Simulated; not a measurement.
Lattice constant a of some cubic tetrahedrally bonded semiconductors and semimetals

Method: r²SCAN-D4 (PAW). References are measured values corrected to a static lattice. The table is a random draw of 10 from 12 solids with such references.

Values in Å.

| solid | reference | r²SCAN-D4 | error (%) |
|---|---|---|---|
| zinc-blende InSb | 6.468 | 6.532 | +0.99 |
| zinc-blende GaAs | 5.64 | 5.644 | +0.07 |
| diamond | 3.553 (3.543–3.555) | 3.555 | +0.06 |
| diamond-structure Si | 5.421 | 5.429 | +0.15 |
| zinc-blende InAs | 6.047 | 6.088 | +0.68 |
| 3C-SiC | 4.346 | 4.347 | +0.02 |
| grey tin (α-Sn) | 6.477 | 6.544 | +1.03 |
| cubic BN | 3.593 | 3.603 | +0.28 |
| zinc-blende GaP | 5.439 | 5.430 | -0.17 |
| zinc-blende BP | 4.525 | 4.521 | -0.09 |

Over these 10 solids the mean error is +0.30 %, the mean absolute error 0.35 % (median 0.16 %), and the worst case grey tin (α-Sn) at +1.03 %; the value is above the reference in 8 of 10 cases. Over all 12, from unrounded values, the mean error is +0.31 % and the mean absolute error 0.35 % (median 0.19 %).

All these references are brought to a static lattice.

Spin–orbit coupling is left out, also for the solids with elements from indium on (zinc-blende InSb, zinc-blende InAs, grey tin (α-Sn)); its size isn't shown.

Brackets give the range of the sources taken for a reference, where it is wide; it can hold other temperatures.

Differences are worked out from the printed values.

Caveats: the gap of the solid is closed in this run (zinc-blende InSb). The program's density-functional and Hartree–Fock values are scalar-relativistic unless marked +SOC, with PAW data made under PBE.

Not in this set, of the tetrahedrally bonded semiconductors and semimetals with a reference value in our tables and a result at some level: 22 for a reference at room or unstated temperature; 5 for no value at r²SCAN-D4 (not run, a failed fit, an unstable or unbound cell, or a value held back for tests); 2 for a high-temperature or high-pressure phase; 1 for a cell known from the COD alone. These can be a level's best or worst cases. At least 6 more with a reference value are held back for tests. Solids without a released value at any level aren't counted. Layered and molecular crystals are counted apart. The metals Ce to Yb are counted apart.

References as tabulated in Mejia-Rodriguez and Trickey (2018), arXiv:1807.09216; Goldzak et al. (2022), arXiv:2208.04865.

The program is a code for electronic structure.
